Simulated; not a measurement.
# Chalcopyrite AgAlSe2

Calculation: BLYP (PAW).

Numerical settings: plane-wave cutoff 520 eV, 8×8×8 k mesh, Fermi–Dirac smearing 0.01 eV, no spin polarisation, scalar-relativistic PAW data made under PBE.

Cell: measured lattice: a = b = 5.9500 Å, c = 10.7500 Å, α = β = γ = 90.00°.

```yaml
band_gap: 1.25 eV
```

Measured, for comparison: band gap 2.55 eV (temperature not stated, not corrected to a static lattice, direct or pseudo-direct at Γ; as tabulated in Ghosh et al. (2024), arXiv:2401.16805).

Note: cell and atoms aren't relaxed at this level (largest force component 0.36 eV/Å, pressure 6.7 GPa).

Spin–orbit coupling is not included.

The computed numbers hold no vibrational or temperature effects.

It cost about 2.2 core-minutes (a rough figure) of CPU time.

The program is a code for electronic structure.
